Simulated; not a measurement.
# C3H6O2: one molecule under many settings, part 2 of 2

Gaussian basis; the settings change from run to run.

## 7. r2SCAN0/def2-SVP

This run has charge +1, multiplicity 2, restricted open-shell orbitals, D4 dispersion.

in.yaml reads:

```yaml
crystal:
  periodic: [false, false, false]
  atoms:
    - {symbol: C, position_ang: [-1.440571, 0.996701, 0.557856]}
    - {symbol: O, position_ang: [-0.644713, -0.165666, 0.353726]}
    - {symbol: C, position_ang: [0.525437, 0.044777, -0.267163]}
    - {symbol: C, position_ang: [1.284793, -1.235316, -0.432082]}
    - {symbol: O, position_ang: [0.892462, 1.128509, -0.632359]}
    - {symbol: H, position_ang: [-0.908701, 1.724221, 1.172649]}
    - {symbol: H, position_ang: [-1.692991, 1.462648, -0.395717]}
    - {symbol: H, position_ang: [-2.340667, 0.655972, 1.064813]}
    - {symbol: H, position_ang: [1.477037, -1.681258, 0.545538]}
    - {symbol: H, position_ang: [2.223630, -1.037633, -0.942799]}
    - {symbol: H, position_ang: [0.689782, -1.949754, -1.003860]}
basis:
  gaussian: {orbitals: def2-SVP}
total_charge: 1
magnetization: {spin_polarized: false, initial_magnetization: 1}
hamiltonian: {xc: {name: r2SCAN0}, dispersion: d4}
output: {forces: true}
```

The run is started by

```bash
$ dft run in.yaml --threads 4 --pin off --events-out ev --progress --plain --max-ram 10444MiB
```

Standard output, cut to the lines that bear on the results:

```text
Functional definition: r2SCAN0
  name "r2SCAN0"
  cite "Bursch, Neugebauer, Ehlert & Grimme, J. Chem. Phys. 156, 134105 (2022) doi:10.1063/5.0086040"
  cite "Furness, Kaplan, Ning, Perdew & Sun, J. Phys. Chem. Lett. 11, 8208 (2020) doi:10.1021/acs.jpclett.0c02405"
  cite "Furness, Kaplan, Ning, Perdew & Sun, J. Phys. Chem. Lett. 11, 9248 (2020) doi:10.1021/acs.jpclett.0c03077"
  parent r2scan
[...]
1006 factors; integrals over basis functions are off by at most 1.2e-3 eV
[...]
mean field -7282.34677185 eV, -267.6213077135 hartree, gradient 3.0e-5 eV, S^2 0.750000; 4 other end points of the search recorded, 0 dependent functions left out
[...]
reference -7282.34677909 eV, -267.6213079796 hartree; 20, 19 occupied and 80, 81 virtual orbitals, 1006 factors
Total energy: -7282.38897558 eV, -267.6228586719 hartree
Atom 0 at    -1.440571     0.996701     0.557856 Å, force    -0.862209     0.784818     0.300939 eV/Å
Atom 1 at    -0.644713    -0.165666     0.353726 Å, force     2.833427     1.087433    -1.600509 eV/Å
Atom 2 at     0.525437     0.044777    -0.267163 Å, force    -3.552386    -4.667431     2.560720 eV/Å
Atom 3 at     1.284793    -1.235316    -0.432082 Å, force     0.970118     0.667325    -0.597993 eV/Å
Atom 4 at     0.892462     1.128509    -0.632359 Å, force     0.859758     2.048591    -0.773540 eV/Å
Atom 5 at    -0.908701     1.724221     1.172649 Å, force     0.084478    -0.045794     0.209879 eV/Å
Atom 6 at    -1.692991     1.462648    -0.395717 Å, force    -0.107031    -0.109433    -0.173088 eV/Å
Atom 7 at    -2.340667     0.655972     1.064813 Å, force    -0.037121    -0.031613     0.023798 eV/Å
Atom 8 at     1.477037    -1.681258     0.545538 Å, force    -0.073329     0.267510     0.373980 eV/Å
Atom 9 at     2.223630    -1.037633    -0.942799 Å, force     0.262817    -0.168992    -0.103657 eV/Å
Atom 10 at     0.689782    -1.949754    -1.003860 Å, force    -0.378524     0.167588    -0.220529 eV/Å
Dipole moment:     0.142530    -0.131726    -0.048562 e Å
```

Run time: 7 s. Hardware: 4 threads of Arm Neoverse V1, shared host; peak memory 0.34 GiB.

Largest force 6.400 eV/Å.

## 8. BHLYP/def2-TZVPP

This run has density fitting with cc-pVTZ-jkfit, D4 dispersion.

in.yaml: that of step 7 with these lines changed.

```diff
@@ -15,6 +15,4 @@
 basis:
-  gaussian: {orbitals: def2-SVP}
-total_charge: 1
-magnetization: {spin_polarized: false, initial_magnetization: 1}
-hamiltonian: {xc: {name: r2SCAN0}, dispersion: d4}
+  gaussian: {orbitals: def2-TZVPP, fitting: {mean_field: cc-pVTZ-jkfit}}
+hamiltonian: {xc: {name: BHLYP}, dispersion: d4}
 output: {forces: true}
```

Launched as before.

Standard output, cut to the lines that bear on the results:

```text
Functional definition: BHLYP
  name "BHLYP"
  cite "Becke, J. Chem. Phys. 98, 1372 (1993) doi:10.1063/1.464304"
  cite "Becke, Phys. Rev. A 38, 3098 (1988) doi:10.1103/PhysRevA.38.3098"
  cite "Lee, Yang & Parr, Phys. Rev. B 37, 785 (1988) doi:10.1103/PhysRevB.37.785"
[...]
575 factors; integrals over basis functions are off by at most 7.0e-1 eV
[...]
mean field -7302.17213491 eV, -268.3498763677 hartree, gradient 7.3e-5 eV, S^2 0.000000; 0 other end points of the search recorded, 0 dependent functions left out
[...]
reference -7302.17231043 eV, -268.3498828181 hartree; 20, 20 occupied and 219, 219 virtual orbitals, 575 factors
Total energy: -7302.35571126 eV, -268.3566226742 hartree
Atom 0 at    -1.440571     0.996701     0.557856 Å, force    -0.150960     0.112547     0.056796 eV/Å
Atom 1 at    -0.644713    -0.165666     0.353726 Å, force     0.352256     0.416922    -0.245944 eV/Å
Atom 2 at     0.525437     0.044777    -0.267163 Å, force    -0.040199     0.498512    -0.063265 eV/Å
Atom 3 at     1.284793    -1.235316    -0.432082 Å, force     0.130931    -0.129905    -0.043214 eV/Å
Atom 4 at     0.892462     1.128509    -0.632359 Å, force    -0.318223    -0.892845     0.308655 eV/Å
Atom 5 at    -0.908701     1.724221     1.172649 Å, force    -0.165903    -0.251522    -0.189813 eV/Å
Atom 6 at    -1.692991     1.462648    -0.395717 Å, force     0.080301    -0.169397     0.302774 eV/Å
Atom 7 at    -2.340667     0.655972     1.064813 Å, force     0.280818     0.110305    -0.158810 eV/Å
Atom 8 at     1.477037    -1.681258     0.545538 Å, force    -0.060224     0.147024    -0.273684 eV/Å
Atom 9 at     2.223630    -1.037633    -0.942799 Å, force    -0.268674    -0.064140     0.147477 eV/Å
Atom 10 at     0.689782    -1.949754    -1.003860 Å, force     0.159876     0.222500     0.159027 eV/Å
Dipole moment:    -0.211993    -0.308282     0.158171 e Å
```

It took 2.2 s on 4 threads of Arm Neoverse V1, shared host; peak memory 0.36 GiB.

Largest force 0.997 eV/Å, dipole 1.95 D.

## 9. rPW86-PBE/def2-SVPD

Set apart from the defaults: atoms shaken by 0.08 Å, D4 dispersion, high accuracy, the search for lower states set to off.

in.yaml reads:

```yaml
crystal:
  periodic: [false, false, false]
  atoms:
    - {symbol: C, position_ang: [-1.561840, 0.992654, 0.539790]}
    - {symbol: O, position_ang: [-0.551735, -0.289312, 0.361060]}
    - {symbol: C, position_ang: [0.480222, -0.089365, -0.253040]}
    - {symbol: C, position_ang: [1.291080, -1.262262, -0.373962]}
    - {symbol: O, position_ang: [0.807887, 1.157305, -0.630407]}
    - {symbol: H, position_ang: [-0.870042, 1.718140, 1.185053]}
    - {symbol: H, position_ang: [-1.661685, 1.700798, -0.465434]}
    - {symbol: H, position_ang: [-2.340006, 0.668051, 1.073713]}
    - {symbol: H, position_ang: [1.570632, -1.649503, 0.506947]}
    - {symbol: H, position_ang: [2.300635, -0.868248, -0.899943]}
    - {symbol: H, position_ang: [0.742026, -1.924156, -0.927560]}
basis:
  gaussian: {orbitals: def2-SVPD}
hamiltonian: {xc: {name: rPW86-PBE}, dispersion: d4}
accuracy: high
scf: {lower_state_search: off}
```

Launched as before.

Standard output, cut to the lines that bear on the results:

```text
Functional definition: rPW86-PBE
  name "rPW86-PBE"
  cite "Murray, Lee & Langreth, J. Chem. Theory Comput. 5, 2754 (2009) doi:10.1021/ct900365q"
  cite "Perdew, Burke & Ernzerhof, Phys. Rev. Lett. 77, 3865 (1996) doi:10.1103/PhysRevLett.77.3865"
  parent pbe
[...]
3156 factors; integrals over basis functions are off by at most 3.1e-9 eV
[...]
mean field -7310.56842578 eV, -268.6584343661 hartree, gradient 4.9e-8 eV, S^2 0.000000; 0 other end points of the search recorded, 0 dependent functions left out
reference -7310.56844059 eV, -268.6584349103 hartree; 20, 20 occupied and 134, 134 virtual orbitals, 3156 factors
Total energy: -7310.76384918 eV, -268.6656160438 hartree
Checks for a lower state left out: stability, starts, cluster_reference, orbital_swaps, neighbouring_geometries, increment
```

Run time: 7.5 s. Hardware: 4 threads of Arm Neoverse V1, shared host; peak memory 0.54 GiB.

## 10. B3LYP5/def2-mTZVPP

Options: finite nuclei.

in.yaml reads:

```yaml
crystal:
  periodic: [false, false, false]
  atoms:
    - {symbol: C, position_ang: [-1.440571, 0.996701, 0.557856]}
    - {symbol: O, position_ang: [-0.644713, -0.165666, 0.353726]}
    - {symbol: C, position_ang: [0.525437, 0.044777, -0.267163]}
    - {symbol: C, position_ang: [1.284793, -1.235316, -0.432082]}
    - {symbol: O, position_ang: [0.892462, 1.128509, -0.632359]}
    - {symbol: H, position_ang: [-0.908701, 1.724221, 1.172649]}
    - {symbol: H, position_ang: [-1.692991, 1.462648, -0.395717]}
    - {symbol: H, position_ang: [-2.340667, 0.655972, 1.064813]}
    - {symbol: H, position_ang: [1.477037, -1.681258, 0.545538]}
    - {symbol: H, position_ang: [2.223630, -1.037633, -0.942799]}
    - {symbol: H, position_ang: [0.689782, -1.949754, -1.003860]}
basis:
  gaussian: {orbitals: def2-mTZVPP, nuclear_model: gaussian}
hamiltonian: {xc: {name: B3LYP5}}
```

Same command.

Standard output, cut to the lines that bear on the results:

```text
Functional definition: B3LYP5
  name "B3LYP5"
  cite "Stephens, Devlin, Chabalowski & Frisch, J. Phys. Chem. 98, 11623 (1994) doi:10.1021/j100096a001"
  cite "Becke, Phys. Rev. A 38, 3098 (1988) doi:10.1103/PhysRevA.38.3098"
  cite "Lee, Yang & Parr, Phys. Rev. B 37, 785 (1988) doi:10.1103/PhysRevB.37.785"
  cite "Vosko, Wilk & Nusair, Can. J. Phys. 58, 1200 (1980) doi:10.1139/p80-159"
[...]
1202 factors; their error is unknown
[...]
mean field -7302.00901767 eV, -268.3438819200 hartree, gradient 2.4e-5 eV, S^2 0.000000; 0 other end points of the search recorded, 0 dependent functions left out
reference -7302.00925494 eV, -268.3438906395 hartree; 20, 20 occupied and 115, 115 virtual orbitals, 1202 factors
Total energy: -7302.00925494 eV, -268.3438906395 hartree
```

Run time: 1.2 s. Hardware: 4 threads of Arm Neoverse V1, shared host.

## 11. The runs in one table

| level | charge | multiplicity | geometry | functions | energy (eV) | time |
| --- | --- | --- | --- | --- | --- | --- |
| BLYP/aug-cc-pVTZ | 0 | 1 | relaxed | 368 | -7304.285 | 4.4 s |
| B3LYP5/pcseg-2 | 1 | 2 | scaled | 234 | -7291.535 | 9 s |
| RPA/cc-pVTZ-DK | 0 | 1 | scaled | 234 | -7302.276 | 7.5 s |
| wB97X-V/def2-TZVP | 0 | 1 | relaxed | 191 | -7303.904 | 7 s |
| PBE0/def2-SVPD | 0 | 1 | shaken, point charge | 154 | -7283.436 | 1.6 s |
| r2SCAN0/def2-SVP | 1 | 2 | relaxed | 100 | -7282.389 | 7 s |
| BHLYP/def2-TZVPP | 0 | 1 | relaxed | 239 | -7302.356 | 2.2 s |
| rPW86-PBE/def2-SVPD | 0 | 1 | shaken | 154 | -7310.764 | 7.5 s |
| B3LYP5/def2-mTZVPP | 0 | 1 | relaxed | 135 | -7302.009 | 1.2 s |

## 12. What came out

The summary covers parts 1 to 2.

```
                                         quantity                      value
                                             runs                          9
                                         quickest  B3LYP5/def2-mTZVPP, 1.2 s
                                          slowest        B3LYP5/pcseg-2, 9 s
spread of total energies, same state and geometry                     2.3 eV
                  dipole, same state and geometry             1.91 to 1.95 D
```

Run time spans a factor of 8, from B3LYP5/def2-mTZVPP to B3LYP5/pcseg-2. The jobs differ in tasks and options as well as level. Total energies at one charge and spin differ by 2 eV between levels, so only differences within one level mean anything. At the PBE0-D4/def2-TZVP geometry and in the same state, the sound runs without point charges leave forces up to 1.00 eV/Å (BHLYP/def2-TZVPP).
